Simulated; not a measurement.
# AlO2 (doublet): wB97M-V, B2PLYP, RPA-PBE over vertical spin and charge gaps and displaced geometries, cc-pVDZ

Aim: run AlO2 (doublet) with these functionals over vertical spin and charge gaps and displaced geometries, and hold them against the top wave-function level at the same points.

Computed with an electronic-structure code, Gaussian basis. Level: cc-pVDZ, all electrons in the functionals, frozen cores in the correlation of double hybrids and RPA.

To be run: wB97M-V, B2PLYP, RPA-PBE, at charge 0, doublet; charge 0, quartet; charge 1, singlet; charge 1, triplet; displaced geometry v1; displaced geometry v2.

35 further runs of the same task are left out: 12 for a known fault of the program, 7 that didn't finish, 16 set aside as unsound or not needed.

**1. The geometry**

The geometry is a PBE0/def2-TZVP stationary point (not a proven minimum).

3 atoms, charge 0, spin multiplicity 2.

Atoms are counted from 1 here; the program's logs count them from 0.

Bond lengths: Al1–O2 1.733 Å, O2–O3 1.294 Å. Angles: Al1–O2–O3 180.0°.

No dispersion term is added; wB97M-V holds VV10 nonlocal correlation.

The geometry shown and the zero of energy belong to the point charge 0, doublet. The yardstick, UCCSDT(Q), and other wave-function levels (R restricted, U unrestricted, valence and pair active spaces) come from earlier runs.

**2. wB97M-V, charge 0, doublet**

in.yaml

```yaml
crystal:
  periodic: [false, false, false]
  atoms:
    - {symbol: Al, position_ang: [0.000000, 0.000000, 1.586946]}
    - {symbol: O, position_ang: [0.000000, 0.000000, -0.146400]}
    - {symbol: O, position_ang: [0.000000, 0.000000, -1.440545]}
basis:
  gaussian: {orbitals: cc-pVDZ}
magnetization: {spin_polarized: true, initial_magnetization: 1}
hamiltonian: {xc: {name: wB97M-V}}
output: {forces: true, orbitals: {seedname: orbitals}}
```

Started as:

```
$ dft run in.yaml --threads 1 --pin off --events-out ev --progress --plain --max-ram 2393MiB
```

The program printed, shortened:

```text
Functional definition: wB97M-V
  name "wB97M-V"
  cite "Mardirossian & Head-Gordon, J. Chem. Phys. 144, 214110 (2016) doi:10.1063/1.4952647"
  cite "Becke, J. Chem. Phys. 107, 8554 (1997) doi:10.1063/1.475007"
  cite "Vydrov & Van Voorhis, J. Chem. Phys. 133, 244103 (2010) doi:10.1063/1.3521275"
  # Of w^i u^j: cxij and so on, Table III.
[...]
  gx(w, u) = 1 - cx + cx01*u + cx10*w
  gss(w, u) = css00 + css04*u^4 + css10*w + css20*w^2 + css43*w^4*u^3
  gos(w, u) = cos00 + cos10*w + (cos20 + cos21*u)*w^2 + (cos60 + cos61*u)*w^6
[...]
      + integral(e_c_pw_mod_opposite_spin*gos(b97_w_opposite, b97_u_opposite)) + vv10(b, c)
442 factors; integrals over basis functions are off by at most 1.1e-3 eV
116 factors; integrals over basis functions are off by at most 2.2e-5 eV
[...]
mean field -10686.47861771 eV, -392.7208456454 hartree, gradient 3.5e-5 eV, S^2 0.752779; 0 other end points of the search recorded, 0 dependent functions left out
[...]
reference -10686.47864935 eV, -392.7208468084 hartree; 15, 14 occupied and 31, 32 virtual orbitals, 442 factors
Total energy: -10686.47864935 eV, -392.7208468084 hartree
Atom 0 at     0.000000     0.000000     1.586946 Å, force     0.000000    -0.000000     0.964907 eV/Å
Atom 1 at     0.000000     0.000000    -0.146400 Å, force     0.000000    -0.000000    -0.465765 eV/Å
Atom 2 at     0.000000     0.000000    -1.440545 Å, force    -0.000000     0.000000    -0.499141 eV/Å
Dipole moment:     0.000000    -0.000000     0.427066 e Å
```

Run time: 8 s. Hardware: 1 thread of Arm Neoverse V1, shared host.

From the report: ⟨S²⟩ of the determinant 0.753 (pure doublet: 0.75).

**3. wB97M-V, charge 0, quartet**

Changes to in.yaml since step 2:

```diff
@@ -8,3 +8,3 @@
   gaussian: {orbitals: cc-pVDZ}
-magnetization: {spin_polarized: true, initial_magnetization: 1}
+magnetization: {spin_polarized: true, initial_magnetization: 3}
 hamiltonian: {xc: {name: wB97M-V}}
```

The command is unchanged.

The program printed, shortened:

```text
Functional definition: wB97M-V
  name "wB97M-V"
  cite "Mardirossian & Head-Gordon, J. Chem. Phys. 144, 214110 (2016) doi:10.1063/1.4952647"
  cite "Becke, J. Chem. Phys. 107, 8554 (1997) doi:10.1063/1.475007"
  cite "Vydrov & Van Voorhis, J. Chem. Phys. 133, 244103 (2010) doi:10.1063/1.3521275"
  # Of w^i u^j: cxij and so on, Table III.
[...]
  gx(w, u) = 1 - cx + cx01*u + cx10*w
  gss(w, u) = css00 + css04*u^4 + css10*w + css20*w^2 + css43*w^4*u^3
  gos(w, u) = cos00 + cos10*w + (cos20 + cos21*u)*w^2 + (cos60 + cos61*u)*w^6
[...]
      + integral(e_c_pw_mod_opposite_spin*gos(b97_w_opposite, b97_u_opposite)) + vv10(b, c)
442 factors; integrals over basis functions are off by at most 1.1e-3 eV
116 factors; integrals over basis functions are off by at most 2.2e-5 eV
[...]
mean field -10682.54962478 eV, -392.5764578183 hartree, gradient 7.2e-7 eV, S^2 3.753702; 4 other end points of the search recorded, 0 dependent functions left out
[...]
reference -10682.54965434 eV, -392.5764589049 hartree; 16, 13 occupied and 30, 33 virtual orbitals, 442 factors
Total energy: -10682.54965434 eV, -392.5764589049 hartree
Atom 0 at     0.000000     0.000000     1.586946 Å, force     0.000000    -0.000000     0.249811 eV/Å
Atom 1 at     0.000000     0.000000    -0.146400 Å, force     0.000000    -0.000000    -0.036420 eV/Å
Atom 2 at     0.000000     0.000000    -1.440545 Å, force    -0.000000     0.000000    -0.213391 eV/Å
Dipole moment:     0.000000    -0.000000     0.607809 e Å
```

Wall time 26 s (1 thread of Arm Neoverse V1, shared host).

From the report: ⟨S²⟩ of the determinant 3.754 (pure quartet: 3.75).

From charge 0, doublet: +90.6 kcal/mol.

**4. wB97M-V, charge 1, singlet**

Changes to in.yaml since step 3:

```diff
@@ -8,4 +8,5 @@
   gaussian: {orbitals: cc-pVDZ}
-magnetization: {spin_polarized: true, initial_magnetization: 3}
+total_charge: 1
+magnetization: {spin_polarized: true, initial_magnetization: 0}
 hamiltonian: {xc: {name: wB97M-V}}
-output: {forces: true, orbitals: {seedname: orbitals}}
+output: {orbitals: {seedname: orbitals}}
```

Same command.

The program printed, shortened:

```text
Functional definition: wB97M-V
  name "wB97M-V"
  cite "Mardirossian & Head-Gordon, J. Chem. Phys. 144, 214110 (2016) doi:10.1063/1.4952647"
  cite "Becke, J. Chem. Phys. 107, 8554 (1997) doi:10.1063/1.475007"
  cite "Vydrov & Van Voorhis, J. Chem. Phys. 133, 244103 (2010) doi:10.1063/1.3521275"
  # Of w^i u^j: cxij and so on, Table III.
[...]
  gx(w, u) = 1 - cx + cx01*u + cx10*w
  gss(w, u) = css00 + css04*u^4 + css10*w + css20*w^2 + css43*w^4*u^3
  gos(w, u) = cos00 + cos10*w + (cos20 + cos21*u)*w^2 + (cos60 + cos61*u)*w^6
[...]
      + integral(e_c_pw_mod_opposite_spin*gos(b97_w_opposite, b97_u_opposite)) + vv10(b, c)
442 factors; integrals over basis functions are off by at most 1.1e-3 eV
116 factors; integrals over basis functions are off by at most 2.2e-5 eV
[...]
mean field -10676.67658383 eV, -392.3606275444 hartree, gradient 3.9e-6 eV, S^2 1.002375; 12 other end points of the search recorded, 0 dependent functions left out
reference -10676.67661494 eV, -392.3606286878 hartree; 14, 14 occupied and 32, 32 virtual orbitals, 442 factors
Total energy: -10676.67661494 eV, -392.3606286878 hartree
```

Run time: 63 s. Hardware: 1 thread of Arm Neoverse V1, shared host.

From the report: ⟨S²⟩ of the determinant 1.002 (pure singlet: 0.00). The determinant is far from a pure spin state, so its energy mixes those of several spin states (harmless only where they are near-degenerate, as at dissociation).

From charge 0, doublet: +226.0 kcal/mol.

**5. wB97M-V, charge 1, triplet**

Changes to in.yaml since step 4:

```diff
@@ -9,4 +9,4 @@
 total_charge: 1
-magnetization: {spin_polarized: true, initial_magnetization: 0}
+magnetization: {spin_polarized: true, initial_magnetization: 2}
 hamiltonian: {xc: {name: wB97M-V}}
-output: {orbitals: {seedname: orbitals}}
+output: {forces: true, orbitals: {seedname: orbitals}}
```

Same command.

The program printed, shortened:

```text
Functional definition: wB97M-V
  name "wB97M-V"
  cite "Mardirossian & Head-Gordon, J. Chem. Phys. 144, 214110 (2016) doi:10.1063/1.4952647"
  cite "Becke, J. Chem. Phys. 107, 8554 (1997) doi:10.1063/1.475007"
  cite "Vydrov & Van Voorhis, J. Chem. Phys. 133, 244103 (2010) doi:10.1063/1.3521275"
  # Of w^i u^j: cxij and so on, Table III.
[...]
  gx(w, u) = 1 - cx + cx01*u + cx10*w
  gss(w, u) = css00 + css04*u^4 + css10*w + css20*w^2 + css43*w^4*u^3
  gos(w, u) = cos00 + cos10*w + (cos20 + cos21*u)*w^2 + (cos60 + cos61*u)*w^6
[...]
      + integral(e_c_pw_mod_opposite_spin*gos(b97_w_opposite, b97_u_opposite)) + vv10(b, c)
442 factors; integrals over basis functions are off by at most 1.1e-3 eV
116 factors; integrals over basis functions are off by at most 2.2e-5 eV
[...]
mean field -10677.25927157 eV, -392.3820409238 hartree, gradient 2.0e-5 eV, S^2 2.008383; 2 other end points of the search recorded, 0 dependent functions left out
[...]
reference -10677.25930268 eV, -392.3820420673 hartree; 15, 13 occupied and 31, 33 virtual orbitals, 442 factors
Total energy: -10677.25930268 eV, -392.3820420673 hartree
Atom 0 at     0.000000     0.000000     1.586946 Å, force     0.000000    -0.000000     5.895426 eV/Å
Atom 1 at     0.000000     0.000000    -0.146400 Å, force    -0.000000    -0.000000   -10.767122 eV/Å
Atom 2 at     0.000000     0.000000    -1.440545 Å, force    -0.000000     0.000000     4.871696 eV/Å
Dipole moment:     0.000000    -0.000000     0.146859 e Å
```

It took 15 s on 1 thread of Arm Neoverse V1, shared host.

From the report: ⟨S²⟩ of the determinant 2.008 (pure triplet: 2.00).

From charge 0, doublet: +212.6 kcal/mol.

**6. wB97M-V, displaced geometry v1**

in.yaml

```yaml
crystal:
  periodic: [false, false, false]
  atoms:
    - {symbol: Al, position_ang: [-0.015433, -0.009008, 1.608585]}
    - {symbol: O, position_ang: [-0.016266, -0.025151, -0.135914]}
    - {symbol: O, position_ang: [0.031698, 0.034159, -1.472672]}
basis:
  gaussian: {orbitals: cc-pVDZ}
magnetization: {spin_polarized: true, initial_magnetization: 1}
hamiltonian: {xc: {name: wB97M-V}}
output: {orbitals: {seedname: orbitals}}
```

Same command.

The program printed, shortened:

```text
Functional definition: wB97M-V
  name "wB97M-V"
  cite "Mardirossian & Head-Gordon, J. Chem. Phys. 144, 214110 (2016) doi:10.1063/1.4952647"
  cite "Becke, J. Chem. Phys. 107, 8554 (1997) doi:10.1063/1.475007"
  cite "Vydrov & Van Voorhis, J. Chem. Phys. 133, 244103 (2010) doi:10.1063/1.3521275"
  # Of w^i u^j: cxij and so on, Table III.
[...]
  gx(w, u) = 1 - cx + cx01*u + cx10*w
  gss(w, u) = css00 + css04*u^4 + css10*w + css20*w^2 + css43*w^4*u^3
  gos(w, u) = cos00 + cos10*w + (cos20 + cos21*u)*w^2 + (cos60 + cos61*u)*w^6
[...]
      + integral(e_c_pw_mod_opposite_spin*gos(b97_w_opposite, b97_u_opposite)) + vv10(b, c)
442 factors; integrals over basis functions are off by at most 7.9e-4 eV
116 factors; integrals over basis functions are off by at most 2.4e-5 eV
[...]
mean field -10686.46557078 eV, -392.7203661796 hartree, gradient 4.0e-7 eV, S^2 0.752858; 2 other end points of the search recorded, 0 dependent functions left out
reference -10686.46560241 eV, -392.7203673419 hartree; 15, 14 occupied and 31, 32 virtual orbitals, 442 factors
Total energy: -10686.46560241 eV, -392.7203673419 hartree
```

Wall time 2.5 min (1 thread of Arm Neoverse V1, shared host).

From the report: ⟨S²⟩ of the determinant 0.753 (pure doublet: 0.75).

From charge 0, doublet: +0.3 kcal/mol.

**7. wB97M-V, displaced geometry v2**

in.yaml

```yaml
crystal:
  periodic: [false, false, false]
  atoms:
    - {symbol: Al, position_ang: [0.084376, 0.005225, 1.581943]}
    - {symbol: O, position_ang: [-0.080498, 0.013599, -0.139809]}
    - {symbol: O, position_ang: [-0.003878, -0.018825, -1.442134]}
basis:
  gaussian: {orbitals: cc-pVDZ}
magnetization: {spin_polarized: true, initial_magnetization: 1}
hamiltonian: {xc: {name: wB97M-V}}
output: {forces: true, orbitals: {seedname: orbitals}}
```

Same command.

The program printed, shortened:

```text
Functional definition: wB97M-V
  name "wB97M-V"
  cite "Mardirossian & Head-Gordon, J. Chem. Phys. 144, 214110 (2016) doi:10.1063/1.4952647"
  cite "Becke, J. Chem. Phys. 107, 8554 (1997) doi:10.1063/1.475007"
  cite "Vydrov & Van Voorhis, J. Chem. Phys. 133, 244103 (2010) doi:10.1063/1.3521275"
  # Of w^i u^j: cxij and so on, Table III.
[...]
  gx(w, u) = 1 - cx + cx01*u + cx10*w
  gss(w, u) = css00 + css04*u^4 + css10*w + css20*w^2 + css43*w^4*u^3
  gos(w, u) = cos00 + cos10*w + (cos20 + cos21*u)*w^2 + (cos60 + cos61*u)*w^6
[...]
      + integral(e_c_pw_mod_opposite_spin*gos(b97_w_opposite, b97_u_opposite)) + vv10(b, c)
442 factors; integrals over basis functions are off by at most 6.7e-4 eV
116 factors; integrals over basis functions are off by at most 2.0e-5 eV
[...]
mean field -10686.47607258 eV, -392.7207521136 hartree, gradient 5.6e-12 eV, S^2 0.752820; 1 other end points of the search recorded, 0 dependent functions left out
[...]
reference -10686.47610433 eV, -392.7207532805 hartree; 15, 14 occupied and 31, 32 virtual orbitals, 442 factors
Total energy: -10686.47610433 eV, -392.7207532805 hartree
Atom 0 at     0.084376     0.005225     1.581943 Å, force     0.090403    -0.003004     1.061057 eV/Å
Atom 1 at    -0.080498     0.013599    -0.139809 Å, force    -0.077483     0.000953    -1.028921 eV/Å
Atom 2 at    -0.003878    -0.018825    -1.442134 Å, force    -0.012920     0.002051    -0.032136 eV/Å
Dipole moment:     0.035743    -0.001157     0.421744 e Å
```

It took 59 s on 1 thread of Arm Neoverse V1, shared host.

From the report: ⟨S²⟩ of the determinant 0.753 (pure doublet: 0.75).

From charge 0, doublet: +0.1 kcal/mol.

**8. B2PLYP, charge 0, doublet**

in.yaml

```yaml
crystal:
  periodic: [false, false, false]
  atoms:
    - {symbol: Al, position_ang: [0.000000, 0.000000, 1.586946]}
    - {symbol: O, position_ang: [0.000000, 0.000000, -0.146400]}
    - {symbol: O, position_ang: [0.000000, 0.000000, -1.440545]}
basis:
  gaussian: {orbitals: cc-pVDZ}
magnetization: {spin_polarized: true, initial_magnetization: 1}
hamiltonian: {xc: {name: B2PLYP}}
correlation: {electrons: outside_noble_gas}
```

Same command.

The program printed, shortened:

```text
Functional definition: B2PLYP
  name "B2PLYP"
  cite "Grimme, J. Chem. Phys. 124, 034108 (2006) doi:10.1063/1.2148954"
  cite "Becke, Phys. Rev. A 38, 3098 (1988) doi:10.1103/PhysRevA.38.3098"
  cite "Lee, Yang & Parr, Phys. Rev. B 37, 785 (1988) doi:10.1103/PhysRevB.37.785"
[...]
442 factors; integrals over basis functions are off by at most 1.1e-3 eV
[...]
mean field -10677.67549778 eV, -392.3973369550 hartree, gradient 5.9e-6 eV, S^2 0.755007; 1 other end points of the search recorded, 0 dependent functions left out
7 core orbitals not correlated: weight in the atoms' cores, before any rotation towards them, 1.000 or more for the frozen orbitals, at most 0.000 for the correlated occupied ones
reference -10677.67560810 eV, -392.3973410090 hartree; 8, 7 occupied and 31, 32 virtual orbitals, 442 factors
second order -12.99766581 eV of doubles, -0.00000000 eV of singles
Total energy: -10681.18497786 eV, -392.5263079693 hartree
```

Run time: 4.7 s. Hardware: 1 thread of Arm Neoverse V1, shared host.

From the report: ⟨S²⟩ of the determinant 0.755 (pure doublet: 0.75).

**9. B2PLYP, charge 0, quartet**

Changes to in.yaml since step 8:

```diff
@@ -8,3 +8,3 @@
   gaussian: {orbitals: cc-pVDZ}
-magnetization: {spin_polarized: true, initial_magnetization: 1}
+magnetization: {spin_polarized: true, initial_magnetization: 3}
 hamiltonian: {xc: {name: B2PLYP}}
```

The command is unchanged.

The program printed, shortened:

```text
Functional definition: B2PLYP
  name "B2PLYP"
  cite "Grimme, J. Chem. Phys. 124, 034108 (2006) doi:10.1063/1.2148954"
  cite "Becke, Phys. Rev. A 38, 3098 (1988) doi:10.1103/PhysRevA.38.3098"
  cite "Lee, Yang & Parr, Phys. Rev. B 37, 785 (1988) doi:10.1103/PhysRevB.37.785"
[...]
442 factors; integrals over basis functions are off by at most 1.1e-3 eV
[...]
mean field -10674.38526536 eV, -392.2764231439 hartree, gradient 2.5e-6 eV, S^2 3.756824; 5 other end points of the search recorded, 0 dependent functions left out
7 core orbitals not correlated: weight in the atoms' cores, before any rotation towards them, 1.000 or more for the frozen orbitals, at most 0.000 for the correlated occupied ones
reference -10674.38537731 eV, -392.2764272580 hartree; 9, 6 occupied and 30, 33 virtual orbitals, 442 factors
second order -12.15751849 eV of doubles, -0.00000000 eV of singles
Total energy: -10677.66790730 eV, -392.3970580102 hartree
```

Run time: 7.5 s. Hardware: 1 thread of Arm Neoverse V1, shared host.

From the report: ⟨S²⟩ of the determinant 3.757 (pure quartet: 3.75).

From charge 0, doublet: +81.1 kcal/mol.

**10. B2PLYP, charge 1, singlet**

Changes to in.yaml since step 9:

```diff
@@ -8,3 +8,4 @@
   gaussian: {orbitals: cc-pVDZ}
-magnetization: {spin_polarized: true, initial_magnetization: 3}
+total_charge: 1
+magnetization: {spin_polarized: true, initial_magnetization: 0}
 hamiltonian: {xc: {name: B2PLYP}}
```

Launched as before.

The program printed, shortened:

```text
Functional definition: B2PLYP
  name "B2PLYP"
  cite "Grimme, J. Chem. Phys. 124, 034108 (2006) doi:10.1063/1.2148954"
  cite "Becke, Phys. Rev. A 38, 3098 (1988) doi:10.1103/PhysRevA.38.3098"
  cite "Lee, Yang & Parr, Phys. Rev. B 37, 785 (1988) doi:10.1103/PhysRevB.37.785"
[...]
442 factors; integrals over basis functions are off by at most 1.1e-3 eV
[...]
mean field -10668.11810610 eV, -392.0461092891 hartree, gradient 2.2e-6 eV, S^2 1.013830; 14 other end points of the search recorded, 0 dependent functions left out
7 core orbitals not correlated: weight in the atoms' cores, before any rotation towards them, 1.000 or more for the frozen orbitals, at most 0.000 for the correlated occupied ones
reference -10668.11822124 eV, -392.0461135204 hartree; 7, 7 occupied and 32, 32 virtual orbitals, 442 factors
second order -12.19471434 eV of doubles, -0.00000000 eV of singles
Total energy: -10671.41079411 eV, -392.1671133417 hartree
```

Run time: 17 s. Hardware: 1 thread of Arm Neoverse V1, shared host.

From the report: ⟨S²⟩ of the determinant 1.014 (pure singlet: 0.00). The determinant is far from a pure spin state, so its energy mixes those of several spin states (harmless only where they are near-degenerate, as at dissociation).

From charge 0, doublet: +225.4 kcal/mol.

**11. B2PLYP, charge 1, triplet**

Changes to in.yaml since step 10:

```diff
@@ -9,3 +9,3 @@
 total_charge: 1
-magnetization: {spin_polarized: true, initial_magnetization: 0}
+magnetization: {spin_polarized: true, initial_magnetization: 2}
 hamiltonian: {xc: {name: B2PLYP}}
```

Same command.

The program printed, shortened:

```text
Functional definition: B2PLYP
  name "B2PLYP"
  cite "Grimme, J. Chem. Phys. 124, 034108 (2006) doi:10.1063/1.2148954"
  cite "Becke, Phys. Rev. A 38, 3098 (1988) doi:10.1103/PhysRevA.38.3098"
  cite "Lee, Yang & Parr, Phys. Rev. B 37, 785 (1988) doi:10.1103/PhysRevB.37.785"
[...]
442 factors; integrals over basis functions are off by at most 1.1e-3 eV
[...]
mean field -10668.55294687 eV, -392.0620893927 hartree, gradient 1.2e-6 eV, S^2 2.018486; 4 other end points of the search recorded, 0 dependent functions left out
7 core orbitals not correlated: weight in the atoms' cores, before any rotation towards them, 1.000 or more for the frozen orbitals, at most 0.000 for the correlated occupied ones
reference -10668.55306065 eV, -392.0620935739 hartree; 8, 6 occupied and 31, 33 virtual orbitals, 442 factors
second order -13.48472393 eV of doubles, -0.00000000 eV of singles
Total energy: -10672.19393611 eV, -392.1958932792 hartree
```

Run time: 6.5 s. Hardware: 1 thread of Arm Neoverse V1, shared host.

From the report: ⟨S²⟩ of the determinant 2.018 (pure triplet: 2.00).

From charge 0, doublet: +207.3 kcal/mol.

**12. B2PLYP, displaced geometry v1**

in.yaml

```yaml
crystal:
  periodic: [false, false, false]
  atoms:
    - {symbol: Al, position_ang: [-0.015433, -0.009008, 1.608585]}
    - {symbol: O, position_ang: [-0.016266, -0.025151, -0.135914]}
    - {symbol: O, position_ang: [0.031698, 0.034159, -1.472672]}
basis:
  gaussian: {orbitals: cc-pVDZ}
magnetization: {spin_polarized: true, initial_magnetization: 1}
hamiltonian: {xc: {name: B2PLYP}}
correlation: {electrons: outside_noble_gas}
```

Same command.

The program printed, shortened:

```text
Functional definition: B2PLYP
  name "B2PLYP"
  cite "Grimme, J. Chem. Phys. 124, 034108 (2006) doi:10.1063/1.2148954"
  cite "Becke, Phys. Rev. A 38, 3098 (1988) doi:10.1103/PhysRevA.38.3098"
  cite "Lee, Yang & Parr, Phys. Rev. B 37, 785 (1988) doi:10.1103/PhysRevB.37.785"
[...]
442 factors; integrals over basis functions are off by at most 7.9e-4 eV
[...]
mean field -10677.65039132 eV, -392.3964143095 hartree, gradient 1.2e-10 eV, S^2 0.755080; 3 other end points of the search recorded, 0 dependent functions left out
7 core orbitals not correlated: weight in the atoms' cores, before any rotation towards them, 1.000 or more for the frozen orbitals, at most 0.000 for the correlated occupied ones
reference -10677.65050229 eV, -392.3964183879 hartree; 8, 7 occupied and 31, 32 virtual orbitals, 442 factors
second order -13.12400522 eV of doubles, -0.00000000 eV of singles
Total energy: -10681.19398370 eV, -392.5266389278 hartree
```

Run time: 34 s. Hardware: 1 thread of Arm Neoverse V1, shared host.

From the report: ⟨S²⟩ of the determinant 0.755 (pure doublet: 0.75).

From charge 0, doublet: -0.2 kcal/mol.

**13. B2PLYP, displaced geometry v2**

in.yaml

```yaml
crystal:
  periodic: [false, false, false]
  atoms:
    - {symbol: Al, position_ang: [0.084376, 0.005225, 1.581943]}
    - {symbol: O, position_ang: [-0.080498, 0.013599, -0.139809]}
    - {symbol: O, position_ang: [-0.003878, -0.018825, -1.442134]}
basis:
  gaussian: {orbitals: cc-pVDZ}
magnetization: {spin_polarized: true, initial_magnetization: 1}
hamiltonian: {xc: {name: B2PLYP}}
correlation: {electrons: outside_noble_gas}
```

Launched as before.

The program printed, shortened:

```text
Functional definition: B2PLYP
  name "B2PLYP"
  cite "Grimme, J. Chem. Phys. 124, 034108 (2006) doi:10.1063/1.2148954"
  cite "Becke, Phys. Rev. A 38, 3098 (1988) doi:10.1103/PhysRevA.38.3098"
  cite "Lee, Yang & Parr, Phys. Rev. B 37, 785 (1988) doi:10.1103/PhysRevB.37.785"
[...]
442 factors; integrals over basis functions are off by at most 6.7e-4 eV
[...]
mean field -10677.67416246 eV, -392.3972878828 hartree, gradient 2.5e-10 eV, S^2 0.754969; 3 other end points of the search recorded, 0 dependent functions left out
7 core orbitals not correlated: weight in the atoms' cores, before any rotation towards them, 1.000 or more for the frozen orbitals, at most 0.000 for the correlated occupied ones
reference -10677.67427243 eV, -392.3972919242 hartree; 8, 7 occupied and 31, 32 virtual orbitals, 442 factors
second order -13.00899906 eV of doubles, -0.00000000 eV of singles
Total energy: -10681.18670218 eV, -392.5263713366 hartree
```

Run time: 33 s. Hardware: 1 thread of Arm Neoverse V1, shared host.

From the report: ⟨S²⟩ of the determinant 0.755 (pure doublet: 0.75).

From charge 0, doublet: 0.0 kcal/mol.

(Continued in part 2 of 2.)
